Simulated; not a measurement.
# C₃H₆F₂S: a spread of methods and bases, part 2 of 2

Gaussian basis; the settings change from run to run. Earlier steps stand in the parts before.

## Step 9: B3LYP5/def2-TZVPD

Options: high accuracy.

File in.yaml:

```yaml
crystal:
  periodic: [false, false, false]
  atoms:
    - {symbol: C, position_ang: [-1.038870, -0.886588, 1.265674]}
    - {symbol: S, position_ang: [0.667392, -0.332321, 1.384384]}
    - {symbol: C, position_ang: [0.727459, 0.796952, -0.036024]}
    - {symbol: C, position_ang: [0.562631, 0.166269, -1.389003]}
    - {symbol: F, position_ang: [1.942804, 1.395625, 0.043424]}
    - {symbol: F, position_ang: [-0.201401, 1.782136, 0.110433]}
    - {symbol: H, position_ang: [-1.226277, -1.468192, 2.168739]}
    - {symbol: H, position_ang: [-1.203932, -1.528140, 0.399805]}
    - {symbol: H, position_ang: [-1.720720, -0.036996, 1.249305]}
    - {symbol: H, position_ang: [0.637021, 0.945004, -2.150462]}
    - {symbol: H, position_ang: [-0.412666, -0.312331, -1.468769]}
    - {symbol: H, position_ang: [1.343358, -0.576620, -1.543504]}
basis:
  gaussian: {orbitals: def2-TZVPD}
hamiltonian: {xc: {name: B3LYP5}}
accuracy: high
```

Command:

```sh
$ dft run in.yaml --threads 4 --pin off --events-out ev --progress --plain --max-ram 10444MiB
```

The log of the run:

```text
Functional definition: B3LYP5
  name "B3LYP5"
  cite "Stephens, Devlin, Chabalowski & Frisch, J. Phys. Chem. 98, 11623 (1994) doi:10.1021/j100096a001"
  cite "Becke, Phys. Rev. A 38, 3098 (1988) doi:10.1103/PhysRevA.38.3098"
  cite "Lee, Yang & Parr, Phys. Rev. B 37, 785 (1988) doi:10.1103/PhysRevB.37.785"
  cite "Vosko, Wilk & Nusair, Can. J. Phys. 58, 1200 (1980) doi:10.1139/p80-159"
  parameter a0 = 0.2
  parameter ax = 0.72
  parameter ac = 0.81
  exchange = (1 - a0 - ax)*slater_x + ax*b88_x + a0*exact_x
  correlation = (1 - ac)*vwn5_c + ac*lyp_c
4816 factors; integrals over basis functions are off by at most 4.1e-9 eV
mean field evaluation 1: about -19467.2685 eV, gradient 6.9e1 eV
mean field evaluation 2: about -19462.3916 eV, gradient 8.0e1 eV
mean field evaluation 4: about -19476.6751 eV, gradient 4.0e0 eV
mean field evaluation 8: about -19476.8936 eV, gradient 5.2e-1 eV
mean field evaluation 16: about -19476.8942 eV, gradient 3.0e-4 eV
mean field -19476.89419878 eV, -715.7626598922 hartree, gradient 6.5e-8 eV, S^2 0.000000; 0 other end points of the search recorded, 0 dependent functions left out
reference -19476.89424724 eV, -715.7626616731 hartree; 29, 29 occupied and 262, 262 virtual orbitals, 4816 factors
Total energy: -19476.89424724 eV, -715.7626616731 hartree
```

Wall time 38 s (4 threads of Intel Xeon at 2.80GHz, shared host); peak memory 2.8 GiB.

## Step 10: B3LYP5/cc-pVDZ

Set apart from the defaults: high accuracy.

in.yaml, as its differences from that of step 9:

```diff
@@ -16,4 +16,5 @@
 basis:
-  gaussian: {orbitals: def2-TZVPD}
+  gaussian: {orbitals: cc-pVDZ}
 hamiltonian: {xc: {name: B3LYP5}}
 accuracy: high
+output: {forces: true}
```

Launched as before.

The log of the run:

```text
Functional definition: B3LYP5
  name "B3LYP5"
  cite "Stephens, Devlin, Chabalowski & Frisch, J. Phys. Chem. 98, 11623 (1994) doi:10.1021/j100096a001"
  cite "Becke, Phys. Rev. A 38, 3098 (1988) doi:10.1103/PhysRevA.38.3098"
  cite "Lee, Yang & Parr, Phys. Rev. B 37, 785 (1988) doi:10.1103/PhysRevB.37.785"
  cite "Vosko, Wilk & Nusair, Can. J. Phys. 58, 1200 (1980) doi:10.1139/p80-159"
  parameter a0 = 0.2
  parameter ax = 0.72
  parameter ac = 0.81
  exchange = (1 - a0 - ax)*slater_x + ax*b88_x + a0*exact_x
  correlation = (1 - ac)*vwn5_c + ac*lyp_c
2848 factors; integrals over basis functions are off by at most 3.8e-9 eV
mean field evaluation 1: about -19465.7246 eV, gradient 5.7e1 eV
mean field evaluation 2: about -19462.8360 eV, gradient 6.5e1 eV
mean field evaluation 4: about -19472.6320 eV, gradient 2.6e0 eV
mean field evaluation 8: about -19472.9103 eV, gradient 4.2e-1 eV
mean field evaluation 16: about -19472.9107 eV, gradient 1.8e-4 eV
mean field -19472.91071901 eV, -715.6162697108 hartree, gradient 4.2e-8 eV, S^2 0.000000; 0 other end points of the search recorded, 0 dependent functions left out
the calculation of the forces begins
reference -19472.91075896 eV, -715.6162711788 hartree; 29, 29 occupied and 89, 89 virtual orbitals, 2848 factors
Total energy: -19472.91075896 eV, -715.6162711788 hartree
Atom 0 at    -1.038870    -0.886588     1.265674 Å, force    -0.234084    -0.101041     0.056011 eV/Å
Atom 1 at     0.667392    -0.332321     1.384384 Å, force     0.573079    -0.189216     0.492528 eV/Å
Atom 2 at     0.727459     0.796952    -0.036024 Å, force    -0.015356    -0.094562    -0.199465 eV/Å
Atom 3 at     0.562631     0.166269    -1.389003 Å, force     0.011646    -0.000635     0.020923 eV/Å
Atom 4 at     1.942804     1.395625     0.043424 Å, force     0.552184     0.244435     0.023233 eV/Å
Atom 5 at    -0.201401     1.782136     0.110433 Å, force    -0.462450     0.411561     0.047314 eV/Å
Atom 6 at    -1.226277    -1.468192     2.168739 Å, force    -0.084729    -0.183574     0.265751 eV/Å
Atom 7 at    -1.203932    -1.528140     0.399805 Å, force    -0.087290    -0.210089    -0.280555 eV/Å
Atom 8 at    -1.720720    -0.036996     1.249305 Å, force    -0.215461     0.279077    -0.026582 eV/Å
Atom 9 at     0.637021     0.945004    -2.150462 Å, force     0.020970     0.228307    -0.243956 eV/Å
Atom 10 at    -0.412666    -0.312331    -1.468769 Å, force    -0.294314    -0.151594    -0.070179 eV/Å
Atom 11 at     1.343358    -0.576620    -1.543504 Å, force     0.235806    -0.232668    -0.085025 eV/Å
Dipole moment:    -0.328721    -0.360420    -0.247755 e Å
```

Wall time 11 s (4 threads of Intel Xeon at 2.80GHz, shared host); peak memory 0.6 GiB.

Largest force 0.779 eV/Å, dipole 2.63 D.

## Step 11: The runs in one table

```
                level  charge  multiplicity  geometry  functions  energy (eV)   time
       B97/cc-pVTZ-DK       0             1   relaxed        268   -19513.217   10 s
     PBEsol/6-31++G**       0             1    scaled        154   -19414.418  1.5 s
   r2SCANh/def2-TZVPD       0             1    shaken        291   -19467.945   11 s
     RPA/ANO-RCC-VTZP       0             1   relaxed        268   -19493.583  3.9 s
CAM-B3LYP/aug-pcseg-2       1             2   relaxed        418   -19470.349   31 s
        BHLYP/cc-pVDZ       0             1    shaken        118   -19472.123  2.3 s
   B2PLYP/aug-cc-pVDZ       0             1    shaken        196   -19452.168    8 s
    B3LYP5/def2-TZVPD       0             1   relaxed        291   -19476.894   38 s
       B3LYP5/cc-pVDZ       0             1   relaxed        118   -19472.911   11 s
```

## Step 12: Results

This closing draws on all 2 parts.

| quantity | value |
| --- | --- |
| runs | 9 |
| quickest | PBEsol/6-31++G**, 1.5 s |
| slowest | B3LYP5/def2-TZVPD, 38 s |
| spread of total energies, same state and geometry | 40.3 eV |
| dipole, same state and geometry | 2.63 to 2.74 D |

Run time spans a factor of 26, from PBEsol/6-31++G** to B3LYP5/def2-TZVPD. The jobs differ in tasks and options as well as level. The totals spread over 40 eV; they can't be compared across methods or bases. Some of these runs are scalar-relativistic and others not, which shifts the totals of all-electron atoms past neon by several eV an atom and more; core potentials, where a basis has them, take the core out of the total altogether. At the PBE0-D4/def2-TZVP geometry and in the same state, the sound runs without point charges leave forces up to 0.78 eV/Å (B3LYP5/cc-pVDZ), against 27.1 eV/Å where the atoms were moved.
